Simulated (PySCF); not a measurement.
# r2SCAN/STO-6G run of NF3 (nitrogen trifluoride)

What is the vertical ionisation energy of NF3 (nitrogen trifluoride) at r2SCAN/STO-6G? The job is set up through a Python script.

Program for the calculation: PySCF 2.14.0.

6 further runs of the same task are left out: 6 set aside as unsound or not needed.

### Step 1. The system as given

NF3: 4 atoms, total charge 0, spin state singlet. SMILES: `FN(F)F`. Geometry: relaxed at GFN2-xTB.

Bond lengths: F1–N2 1.359 Å, N2–F3 1.359 Å, N2–F4 1.359 Å. Angles: F1–N2–F3 103.3°, F1–N2–F4 103.2°, F3–N2–F4 103.2°.

### Step 2. A single-point energy at r2SCAN/STO-6G

job.py

```python
from pyscf import gto, dft

mol = gto.M(
    atom='F 0.623050 -0.000560 1.070480; N 0.341300 -0.071640 -0.257040; F -0.635810 -1.014280 -0.318110; F -0.328540 1.086490 -0.495330',
    basis='sto-6g',
    charge=0,
    spin=0,
    max_memory=1860,
    verbose=4,
)

myscf = dft.RKS(mol)
myscf.xc = 'r2scan'
myscf.grids.level = 5
myscf.conv_tol = 1e-10
myscf.kernel()
if not myscf.converged:
    myscf = myscf.newton().run(myscf.mo_coeff, myscf.mo_occ)

etot = myscf.e_tot
print('E(%s) = %.9f' % ('R2SCAN', etot))
```

Command:

```bash
OMP_NUM_THREADS=1 python job.py
```

The program printed:

```text
PySCF version 2.14.0

[INPUT] num. atoms = 4
[INPUT] num. electrons = 34
[INPUT] charge = 0
[INPUT] spin (= nelec alpha-beta = 2S) = 0
[INPUT] symmetry False subgroup None
[INPUT] Mole.unit = angstrom
[INPUT] Symbol           X                Y                Z      unit          X                Y                Z       unit  Magmom
[INPUT]  1 F      0.623050000000  -0.000560000000   1.070480000000 AA    1.177393861910  -0.001058246630   2.022914021824 Bohr   0.0
[INPUT]  2 N      0.341300000000  -0.071640000000  -0.257040000000 AA    0.644963526314  -0.135379979564  -0.485735203058 Bohr   0.0
[INPUT]  3 F     -0.635810000000  -1.014280000000  -0.318110000000 AA   -1.201506767260  -1.916711413624  -0.601140777485 Bohr   0.0
[INPUT]  4 F     -0.328540000000   1.086490000000  -0.495330000000 AA   -0.620850620965   2.053168537079  -0.936038041281 Bohr   0.0

nuclear repulsion = 133.948493355367
number of shells = 12
number of NR pGTOs = 120
number of NR cGTOs = 20
basis = sto-6g
ecp = {}

******** <class 'pyscf.dft.rks.RKS'> ********
method = RKS
initial guess = minao
damping factor = 0
level_shift factor = 0
DIIS = <class 'pyscf.scf.diis.CDIIS'>
diis_start_cycle = 1
diis_space = 8
diis_damp = 0
SCF conv_tol = 1e-10
SCF conv_tol_grad = None
SCF max_cycles = 50
direct_scf = True
direct_scf_tol = 1e-13
XC library pyscf.dft.libxc version 7.0.0
    S. Lehtola, C. Steigemann, M. J.T. Oliveira, and M. A.L. Marques.,  SoftwareX 7, 1–5 (2018)
XC functionals = r2scan
    J. W. Furness, A. D. Kaplan, J. Ning, J. P. Perdew, and J. Sun.,  J. Phys. Chem. Lett. 11, 8208-8215 (2020)
    J. W. Furness, A. D. Kaplan, J. Ning, J. P. Perdew, and J. Sun.,  J. Phys. Chem. Lett. 11, 9248-9248 (2020)
    J. W. Furness, A. D. Kaplan, J. Ning, J. P. Perdew, and J. Sun.,  J. Phys. Chem. Lett. 11, 8208-8215 (2020)
    J. W. Furness, A. D. Kaplan, J. Ning, J. P. Perdew, and J. Sun.,  J. Phys. Chem. Lett. 11, 9248-9248 (2020)
radial grids:
    Treutler-Ahlrichs [JCP 102, 346 (1995); DOI:10.1063/1.469408] (M4) radial grids

becke partition: Becke, JCP 88, 2547 (1988); DOI:10.1063/1.454033
pruning grids: <function nwchem_prune>
grids dens level: 5
symmetrized grids: False
atomic radii adjust function: <function treutler_atomic_radii_adjust>
small_rho_cutoff = 0
Set gradient conv threshold to 1e-05
Initial guess from minao.
tot grids = 173752
init E= -352.864833261927
  HOMO = -0.29231705285658  LUMO = 0.0989307487796807  gap/eV = 10.64639
cycle= 1 E= -352.16912964714  delta_E= 0.696  |g|= 0.733  |ddm|=  2.8
  HOMO = -0.130442285655733  LUMO = 0.0953374862325253  gap/eV = 6.14378
cycle= 2 E= -351.910687723078  delta_E= 0.258  |g|= 1.18  |ddm|= 2.15
  HOMO = -0.127397049959194  LUMO = 0.173256790545928  gap/eV = 8.18121
cycle= 3 E= -352.337700609197  delta_E= -0.427  |g|= 0.0159  |ddm|= 1.38
  HOMO = -0.131975023021778  LUMO = 0.168482486028525  gap/eV = 8.17587
cycle= 4 E= -352.337781476963  delta_E= -8.09e-05  |g|= 0.000892  |ddm|= 0.0203
  HOMO = -0.131974969308587  LUMO = 0.168414021175946  gap/eV = 8.17400
cycle= 5 E= -352.337781655257  delta_E= -1.78e-07  |g|= 0.000333  |ddm|= 0.00125
  HOMO = -0.131978699536845  LUMO = 0.16840214258408  gap/eV = 8.17378
cycle= 6 E= -352.337781695038  delta_E= -3.98e-08  |g|= 0.000117  |ddm|= 0.000744
  HOMO = -0.13198218770473  LUMO = 0.168391713050969  gap/eV = 8.17359
cycle= 7 E= -352.33778170058  delta_E= -5.54e-09  |g|= 5.69e-06  |ddm|= 0.000196
  HOMO = -0.131982343359164  LUMO = 0.168391774011175  gap/eV = 8.17360
cycle= 8 E= -352.33778170059  delta_E= -1.01e-11  |g|= 4.03e-07  |ddm|= 5.9e-06
  HOMO = -0.131982378759962  LUMO = 0.168391710180433  gap/eV = 8.17360
Extra cycle  E= -352.33778170059  delta_E= 3.41e-13  |g|= 6.54e-07  |ddm|= 1.17e-06
converged SCF energy = -352.33778170059
E(R2SCAN) = -352.337781701
```

It took 4.8 s on 1 thread of Intel Xeon Platinum 8375C at 2.90GHz (Ice Lake), shared host; peak memory 0.21 GiB.

### Step 3. The doublet cation, same level

calc.py

```python
from pyscf import gto, dft

mol = gto.Mole()
mol.atom = [
    ('F', (0.623050, -0.000560, 1.070480)),
    ('N', (0.341300, -0.071640, -0.257040)),
    ('F', (-0.635810, -1.014280, -0.318110)),
    ('F', (-0.328540, 1.086490, -0.495330)),
]
mol.max_memory = 1860
mol.verbose = 3
mol.charge = 1
mol.basis = 'sto-6g'
mol.spin = 1
mol.build()

mf = dft.UKS(mol, xc='r2scan')
mf.conv_tol = 1e-10
mf.grids.level = 5
mf.kernel()
if not mf.converged:
    mf = mf.newton().run(mf.mo_coeff, mf.mo_occ)

e_tot = mf.e_tot
print('E = %.10f Eh' % e_tot)
```

Command:

```bash
OMP_NUM_THREADS=1 python calc.py
```

The program printed:

```text
WARN: HOMO -0.292317052856581 >= LUMO -0.292317052856584

converged SCF energy = -352.000459601001  <S^2> = 0.75542401  2S+1 = 2.0054167
E = -352.0004596010 Eh
```

It took 9.9 s on 1 thread of Intel Xeon Platinum 8375C at 2.90GHz (Ice Lake), shared host; peak memory 0.22 GiB.

### Step 4. Results

Level: r2SCAN/STO-6G.

| quantity | value |
| --- | --- |
| singlet NF3: total energy | -352.33778 Eh |
| singlet NF3: dipole moment | 0.54 D |
| singlet NF3: HOMO energy | -3.59 eV |
| singlet NF3: LUMO energy | 4.58 eV |
| singlet NF3: HOMO–LUMO gap | 8.17 eV |
| doublet cation: total energy | -352.00046 Eh |
| doublet cation: HOMO energy (highest over α and β) | -16.33 eV |
| doublet cation: LUMO energy (lowest over α and β) | -14.69 eV |
| doublet cation: ⟨S²⟩ | 0.755 |
| vertical ionisation energy (to the doublet cation) | 9.179 eV |

What this shows: The vertical ionisation energy comes to 9.18 eV (886 kJ/mol). −ε(HOMO) before ionisation, 3.59 eV, is 5.59 eV below this ionisation energy. In a minimal basis such a difference can be off by several eV, whatever the method. Mulliken charges (singlet NF3) run from -0.04 on F1 to +0.12 on N2; they depend strongly on the basis.
